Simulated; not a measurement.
For crystalline naphthalene C₁₀H₈ (P2₁/c), PBEsol (PAW) gives the values below. The formation enthalpy is taken from graphite and H₂ gas with static energies at 0 K. It leaves out zero-point and thermal terms, which are large enough here to change its sign.

```
Item                         Value
------------------  --------------
volume per atom      10.52 Å³/atom
formation enthalpy  -0.007 eV/atom
```

### Question
What does r²SCAN (PAW) give for the same quantities?

### Answer

- equilibrium volume per atom: 9.98 Å³/atom (shrinks by 5.1 %)
- formation enthalpy: -0.012 eV/atom (moves by -0.005 eV/atom)

For comparison: equilibrium volume per atom 9.47 Å³/atom (measured, 10 K, not corrected to a static lattice, unit-cell volume / atoms in the cell; as tabulated in Loboda et al. (2018), arXiv:1809.09959).

Changes are worked out from the printed values.

Unless a cell is named, each level is at its own relaxed cell.

Caveats: the cell comes from a level without a dispersion term, which matters for the spacing of layers, chains or molecules (PBEsol, r²SCAN). The program's density-functional and Hartree–Fock values are scalar-relativistic unless marked +SOC, with PAW data made under PBE.
